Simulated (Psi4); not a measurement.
# CH3F (fluoromethane): HF-D3M(BJ)/cc-pV(T+d)Z (density fitting)

What is the adiabatic ionisation energy of CH3F (fluoromethane) at HF-D3M(BJ)/cc-pV(T+d)Z (density fitting)? 

Program for the calculation: Psi4 1.11.

1 further run of the same task is left out (set aside as unsound or not needed).

**What was measured.**

NIST CCCBDB quotes, for the gas: dipole moment 1.85 D.

The runs below are set against these values where they give the same quantity.

## 1. The structure to begin with

CH3F has 5 atoms, charge 0, and is taken as a singlet. SMILES: `CF`. All atoms were displaced at random from a relaxed shape. The run starts from this shape.

Bond lengths: C1–F2 1.402 Å, C1–H3 1.082 Å, C1–H4 1.022 Å, C1–H5 1.071 Å. Angles: F2–C1–H3 109.0°, F2–C1–H4 106.8°, F2–C1–H5 107.7°, H3–C1–H4 109.3°, H3–C1–H5 111.6°, H4–C1–H5 112.3°.

## 2. A structure relaxation at HF-D3M(BJ)/cc-pV(T+d)Z (density fitting)

Contents of calc.dat:

```
memory 1.6 GB

molecule molecule1 {
  C     -0.079961     0.060160     0.013372
  F      1.073031    -0.716166    -0.170700
  H     -0.950712    -0.573925    -0.084274
  H     -0.086280     0.760226    -0.731345
  H     -0.022583     0.503403     0.986830
  units angstrom
}

set basis cc-pV(T+d)Z
set geom_maxiter 60

energy_value, wavefunction = optimize('hf-d3mbj2b', return_wfn=True)
```

Launch:

```
psi4 -n 1 calc.dat calc.out
```

calc.out:

```text
Psi4 1.11 release

gradient() will perform analytic gradient computation.

   => Loading Basis Set <=

    Name: CC-PV(T+D)Z
    Role: ORBITAL
    Keyword: BASIS

   => HF-D3M(BJ): Empirical Dispersion <=

        s6 =       1.000000
        s8 =       0.713190
        a1 =       0.079541
        a2 =       3.627854

         ---------------------------------------------------------
                                   SCF
                              RHF Reference
                        1 Threads,   1525 MiB Core
         ---------------------------------------------------------

  ==> Geometry <==

    Molecular point group: c1
    Full point group: C1

    Geometry (in Angstrom), charge = 0, multiplicity = 1:

       Center              X                  Y                   Z               Mass
    ------------   -----------------  -----------------  -----------------  -----------------
         C           -0.619568989765     0.418429151117     0.098905569490    12.000000000000
         F            0.533423010235    -0.357896848883    -0.085166430510    18.998403162730
         H           -1.490319989765    -0.215655848883     0.001259569490     1.007825032230
         H           -0.625887989765     1.118495151117    -0.645811430510     1.007825032230
         H           -0.562190989765     0.861672151117     1.072363569490     1.007825032230

  Running in c1 symmetry.

  Rotational constants: A =      5.49482  B =      0.85191  C =      0.84619 [cm^-1]
  Rotational constants: A = 164730.42573  B =  25539.49918  C =  25368.10799 [MHz]
  Nuclear repulsion =   37.445802186177886

  Charge       = 0
  Multiplicity = 1
  Electrons    = 18
  Nalpha       = 9
  Nbeta        = 9

  ==> Algorithm <==

  SCF Algorithm Type is DF.
  DIIS enabled.
  MOM disabled.
  Fractional occupation disabled.
  Guess Type is SAD.
  Energy threshold   = 1.00e-08
  Density threshold  = 1.00e-08
  Integral threshold = 1.00e-12

  ==> Primary Basis <==

  Basis Set: CC-PV(T+D)Z
    Blend: CC-PV(T+D)Z
    Number of shells: 38
    Number of basis functions: 102
    Number of Cartesian functions: 115
    Spherical Harmonics?: true
    Max angular momentum: 3

   => Loading Basis Set <=

    Name: (CC-PV(T+D)Z AUX)
    Role: JKFIT
    Keyword: DF_BASIS_SCF

  ==> Integral Setup <==

  DFHelper Memory: AOs need 0.022 GiB; user supplied 1.118 GiB.
  SCF_SUBTYPE=INCORE selected. In-core MEM_DF algorithm will be used.
  Using in-core AOs.

  ==> MemDFJK: Density-Fitted J/K Matrices <==

    J tasked:                   Yes
    K tasked:                   Yes
    wK tasked:                   No
    Memory [MiB]:              1144
    Algorithm:                 Core
    Schwarz Cutoff:           1E-12
    Mask sparsity (%):       0.0000
    Fitting Condition:        1E-10

   => Auxiliary Basis Set <=

  Basis Set: (CC-PV(T+D)Z AUX)
    Blend: CC-PVTZ-JKFIT
    Number of shells: 80
    Number of basis functions: 248
    Number of Cartesian functions: 297
    Spherical Harmonics?: true
    Max angular momentum: 4

  Minimum eigenvalue in the overlap matrix is 1.6628389732E-03.
  Reciprocal condition number of the overlap matrix is 2.6363640506E-04.
    Using symmetric orthogonalization.

  ==> Pre-Iterations <==

  SCF Guess: Superposition of Atomic Densities via on-the-fly atomic UHF (no occupation information).

   -------------------------
    Irrep   Nso     Nmo
   -------------------------
     A        102     102
   -------------------------
    Total     102     102
   -------------------------

  ==> Iterations <==

                           Total Energy        Delta E     RMS |[F,P]|

   @DF-RHF iter SAD:  -138.49617840332280   -1.38496e+02   0.00000e+00
   @DF-RHF iter   1:  -139.07932766793559   -5.83149e-01   2.56067e-03 ADIIS/DIIS
   @DF-RHF iter   2:  -139.10832039993252   -2.89927e-02   1.16574e-03 ADIIS/DIIS
   @DF-RHF iter   3:  -139.11240205892247   -4.08166e-03   3.07542e-04 ADIIS/DIIS
   @DF-RHF iter   4:  -139.11291227819126   -5.10219e-04   6.58915e-05 DIIS
   @DF-RHF iter   5:  -139.11294624599421   -3.39678e-05   1.56411e-05 DIIS
   @DF-RHF iter   6:  -139.11294772844903   -1.48245e-06   2.68249e-06 DIIS
   @DF-RHF iter   7:  -139.11294779881510   -7.03661e-08   3.80361e-07 DIIS
   @DF-RHF iter   8:  -139.11294780015518   -1.34008e-09   7.22484e-08 DIIS
   @DF-RHF iter   9:  -139.11294780022067   -6.54836e-11   1.77800e-08 DIIS
   @DF-RHF iter  10:  -139.11294780022465   -3.97904e-12   3.39390e-09 DIIS
  Energy and wave function converged.

  ==> Post-Iterations <==

    Orbital Energies [Eh]
    ---------------------

    Doubly Occupied:

       1A    -26.265397     2A    -11.294502     3A     -1.571852
       4A     -0.964063     5A     -0.694355     6A     -0.687512
       7A     -0.662384     8A     -0.540247     9A     -0.532730

    Virtual:

      10A      0.144883    11A      0.213593    12A      0.216436
      13A      0.233737    14A      0.373984    15A      0.381838
      16A      0.546282    17A      0.617834    18A      0.623745
[... 27 lines of this table left out ...]
     100A      9.653434   101A     11.638713   102A     14.092825

    Final Occupation by Irrep:
              A
    DOCC [     9 ]
    NA   [     9 ]
    NB   [     9 ]

  @DF-RHF Final Energy:  -139.11294780022465

   => Energetics <=

    Nuclear Repulsion Energy =             37.4458021861778860
    One-Electron Energy =                -266.6476945900733426
    Two-Electron Energy =                  90.1108056689538444
    Total Energy =                       -139.1129478002246458

Computation Completed

Properties will be evaluated at   0.000000,   0.000000,   0.000000 [a0]

[... 9 lines left out ...]
 Dipole X            :          2.3149683           -3.0141242           -0.6991559
[... 1 line left out ...]
 Dipole Z            :         -0.3807479            0.4814025            0.1006547
[... 106 lines left out ...]
	Measures of convergence in internal coordinates in au.
[... 6 lines left out ...]
	  Convergence Criteria     1.00e-06 *    3.00e-04 *             o    1.20e-03 *             o~
[... 103 lines left out ...]
   @DF-RHF iter   0:  -139.11987302679478   -1.39120e+02   1.30182e-03
[... 1 line left out ...]
   @DF-RHF iter   2:  -139.11655615964528   -1.23035e-04   7.72001e-05 DIIS
[... 1 line left out ...]
   @DF-RHF iter   4:  -139.11657573323546   -2.18538e-06   4.69521e-06 DIIS
[... 1 line left out ...]
   @DF-RHF iter   6:  -139.11657601125205   -1.59636e-08   2.88098e-07 DIIS
[... 1 line left out ...]
   @DF-RHF iter   8:  -139.11657601240933   -7.44365e-11   2.21227e-08 DIIS
[... 1 line left out ...]
  Energy and wave function converged.
[... 9 lines left out ...]
  @DF-RHF Final Energy:  -139.11657601241558
[... 4 lines left out ...]
    One-Electron Energy =                -267.3119282557220231
[... 1 line left out ...]
    Total Energy =                       -139.1165760124155781
[... 15 lines left out ...]
 Dipole Y            :         -1.5769327            2.0151483            0.4382156
[... 84 lines left out ...]
	                                 ==> Convergence Check <==
[... 6 lines left out ...]
	   Step    Total Energy     Delta E     Max Force     RMS Force      Max Disp      RMS Disp
[... 72 lines left out ...]
                           Total Energy        Delta E     RMS |[F,P]|
[... 2 lines left out ...]
   @DF-RHF iter   1:  -139.11676521898707    4.58614e-03   5.05851e-05 DIIS
[... 1 line left out ...]
   @DF-RHF iter   3:  -139.11677618212062   -2.54947e-06   3.45105e-06 DIIS
[... 1 line left out ...]
   @DF-RHF iter   5:  -139.11677628178356   -8.41618e-09   2.51148e-07 DIIS
[... 1 line left out ...]
   @DF-RHF iter   7:  -139.11677628235711   -7.98366e-11   2.12177e-08 DIIS
[... 1 line left out ...]
  Energy and wave function converged.
[... 9 lines left out ...]
  @DF-RHF Final Energy:  -139.11677628236276
[... 4 lines left out ...]
    One-Electron Energy =                -267.5422320934371783
[... 1 line left out ...]
    Total Energy =                       -139.1167762823627641
[... 15 lines left out ...]
 Dipole Y            :         -1.5960420            2.0240656            0.4280236
[... 84 lines left out ...]
	                                 ==> Convergence Check <==
[... 6 lines left out ...]
	   Step    Total Energy     Delta E     Max Force     RMS Force      Max Disp      RMS Disp
[... 72 lines left out ...]
                           Total Energy        Delta E     RMS |[F,P]|
[... 2 lines left out ...]
   @DF-RHF iter   1:  -139.11682572427412    2.05939e-03   3.17959e-05 DIIS
[... 1 line left out ...]
   @DF-RHF iter   3:  -139.11682988475658   -1.13615e-06   1.94369e-06 DIIS
[... 1 line left out ...]
   @DF-RHF iter   5:  -139.11682992344566   -3.21606e-09   1.59929e-07 DIIS
[... 1 line left out ...]
   @DF-RHF iter   7:  -139.11682992370947   -2.78817e-11   1.19517e-08 DIIS
[... 1 line left out ...]
  Energy and wave function converged.
[... 9 lines left out ...]
  @DF-RHF Final Energy:  -139.11682992371124
[... 4 lines left out ...]
    One-Electron Energy =                -267.6128465168642379
[... 1 line left out ...]
    Total Energy =                       -139.1168299237112365
[... 15 lines left out ...]
 Dipole Y            :         -1.6095570            2.0334922            0.4239352
[... 84 lines left out ...]
	                                 ==> Convergence Check <==
[... 6 lines left out ...]
	   Step    Total Energy     Delta E     Max Force     RMS Force      Max Disp      RMS Disp
[... 72 lines left out ...]
                           Total Energy        Delta E     RMS |[F,P]|
[... 2 lines left out ...]
   @DF-RHF iter   1:  -139.11683021200705    2.62589e-04   1.53009e-06 DIIS
[... 1 line left out ...]
   @DF-RHF iter   3:  -139.11683022256537   -2.01678e-09   1.24739e-07 DIIS
[... 1 line left out ...]
   @DF-RHF iter   5:  -139.11683022269762   -1.25624e-11   1.07796e-08 DIIS
[... 1 line left out ...]
  Energy and wave function converged.
[... 1 line left out ...]
  ==> Post-Iterations <==

    Orbital Energies [Eh]
    ---------------------

    Doubly Occupied:

       1A    -26.273631     2A    -11.297251     3A     -1.594414
       4A     -0.956007     5A     -0.700817     6A     -0.700791
       7A     -0.680243     8A     -0.526577     9A     -0.526521

    Virtual:

      10A      0.145042    11A      0.216258    12A      0.216266
      13A      0.243203    14A      0.380263    15A      0.380309
      16A      0.568571    17A      0.618940    18A      0.618993
[... 27 lines of this table left out ...]
     100A      9.650819   101A     11.772786   102A     13.848878

    Final Occupation by Irrep:
              A
    DOCC [     9 ]
    NA   [     9 ]
    NB   [     9 ]

  @DF-RHF Final Energy:  -139.11683022269858

   => Energetics <=

    Nuclear Repulsion Energy =             37.9712581647710437
    One-Electron Energy =                -267.6198950432903985
    Two-Electron Energy =                  90.5536955902981759
    Total Energy =                       -139.1168302226986100

Computation Completed

Properties will be evaluated at   0.000000,   0.000000,   0.000000 [a0]

Properties computed using the SCF density matrix

 Multipole Moments:

 ------------------------------------------------------------------------------------
     Multipole            Electronic (a.u.)      Nuclear  (a.u.)        Total (a.u.)
 ------------------------------------------------------------------------------------

 L = 1.  Multiply by 2.5417464519 to convert [e a0] to [Debye]
 Dipole X            :          2.3476878           -2.9660095           -0.6183217
 Dipole Y            :         -1.6098762            2.0337535            0.4238773
 Dipole Z            :         -0.3606417            0.4556699            0.0950282
 Magnitude           :                                                    0.7556613

 ------------------------------------------------------------------------------------

	total time  =          1 seconds =       0.02 minutes

         ------------------------------------------------------------
                                   SCF GRAD
         ------------------------------------------------------------

  ==> Geometry <==

    Molecular point group: c1
    Full point group: C1

    Geometry (in Angstrom), charge = 0, multiplicity = 1:

       Center              X                  Y                   Z               Mass
    ------------   -----------------  -----------------  -----------------  -----------------
         C           -0.594354296691     0.407437190284     0.091326531815    12.000000000000
         F            0.515719028556    -0.353559543619    -0.079239536310    18.998403162730
         H           -1.467226741052    -0.221823779619     0.011637508585     1.007825032230
         H           -0.618651411517     1.169214011221    -0.672616878374     1.007825032230
         H           -0.559011959971     0.866238533150     1.067306125285     1.007825032230

  Nuclear repulsion =   37.971258164771044

   => Auxiliary Basis Set <=

  Basis Set: (CC-PV(T+D)Z AUX)
    Blend: CC-PVTZ-JKFIT
    Number of shells: 80
    Number of basis functions: 248
    Number of Cartesian functions: 297
    Spherical Harmonics?: true
    Max angular momentum: 4

  -Total Gradient:
     Atom            X                  Y                   Z
    ------   -----------------  -----------------  -----------------
       1       -0.000043536692    -0.000092627727     0.000052335530
       2        0.000011734131     0.000006132702    -0.000002018263
       3        0.000009529126     0.000008695900    -0.000003136994
       4        0.000010322134     0.000059455777    -0.000036708225
       5        0.000011951302     0.000018343348    -0.000010472048

	total time  =          0 seconds =       0.00 minutes

    			-----------------------------------------

    			 OPTKING 3.0: for geometry optimizations

    			        with contributions from

    			-----------------------------------------

	                            ===> Fragment 1 <==

	 Z (Atomic Numbers)          Masses                          Geom
	       6.000000            12.000000         -1.12316684  0.76994470  0.17258213
	       9.000000            18.998403          0.97456772 -0.66813071 -0.14974102
	       1.000000             1.007825         -2.77265670 -0.41918619  0.02199170
	       1.000000             1.007825         -1.16908173  2.20949426 -1.27106169
	       1.000000             1.007825         -1.05637951  1.63695359  2.01691627

	 - Coordinate -           - BOHR/RAD -       - ANG/DEG -
	 R(1,2)           =         2.563678           1.356640
	 R(1,3)           =         2.039001           1.078993
	 R(1,4)           =         2.039245           1.079122
[... 18 lines of this table left out ...]
	 O(5,1,3,4)       =        -0.934405         -53.537474

	        --- Internal Coordinate Step in ANG or DEG, aJ/ANG or AJ/DEG ---
	-------------------------------------------------------------------------------
	           Coordinate      Previous         Force          Change          New
	           ----------      --------        ------          ------        ------
	               R(1,2)       1.35664       -0.00005       -0.00001       1.35663
	               R(1,3)       1.07899        0.00010        0.00002       1.07901
	               R(1,4)       1.07912       -0.00056       -0.00009       1.07904
[... 18 lines of this table left out ...]
	           O(5,1,3,4)     -53.53747        0.00000        0.00132     -53.53615
	-------------------------------------------------------------------------------

	                                 ==> Convergence Check <==

	Measures of convergence in internal coordinates in au.

	Criteria marked as inactive (o), active & met (*), and active & unmet ( ).

	----------------------------------------------------------------------------------------------
	   Step    Total Energy     Delta E     Max Force     RMS Force      Max Disp      RMS Disp
	----------------------------------------------------------------------------------------------
	  Convergence Criteria     1.00e-06 *    3.00e-04 *             o    1.20e-03 *             o
	----------------------------------------------------------------------------------------------
	     5    -139.11683022   -2.99e-07 *    6.77e-05 *    1.55e-05 o    1.77e-04 *    9.02e-05 o  ~
	----------------------------------------------------------------------------------------------

Next Geometry in Ang
	Fragment 1 (Ang)

	    C  -0.5943272095   0.4074853655   0.0913099716
	    F   0.5157086470  -0.3535541300  -0.0792454478
	    H  -1.4672111112  -0.2217922827   0.0116382822
	    H  -0.6186655414   1.1691563477  -0.6726172482
	    H  -0.5590301655   0.8662111110   1.0673281933

    Final optimized geometry and variables:
    Molecular point group: c1
    Full point group: C1

    Geometry (in Angstrom), charge = 0, multiplicity = 1:

    C           -0.594354296691     0.407437190284     0.091326531815
    F            0.515719028556    -0.353559543619    -0.079239536310
    H           -1.467226741052    -0.221823779619     0.011637508585
    H           -0.618651411517     1.169214011221    -0.672616878374
    H           -0.559011959971     0.866238533150     1.067306125285

    Psi4 run time: 0:00:08.06

[set-up sections that repeat, and orbital energies of the middle runs, are left out above]
```

The script printed:

```text
Optimizer: Optimization complete!
```

Wall time 9.6 s (1 thread of Intel Xeon Platinum 8259CL at 2.50GHz (Skylake/Cascade Lake), shared host); peak memory 0.26 GiB.

Steps, from the record of the run:

```csv
step,energy from the first frame kept (eV),largest force (eV/Å)
0,0.0000,2.9373
1,-0.0987,0.7570
2,-0.1042,0.2918
3,-0.1056,0.0214
4,-0.1056,0.0059
```

After the run. Bond lengths: C1–F2 1.357 Å, C1–H3 1.079 Å, C1–H4 1.079 Å, C1–H5 1.079 Å. Angles: F2–C1–H3 109.0°, F2–C1–H4 109.0°, F2–C1–H5 109.0°, H3–C1–H4 109.9°, H3–C1–H5 110.0°, H4–C1–H5 109.9°.

(Continued in part 2 of 2.)
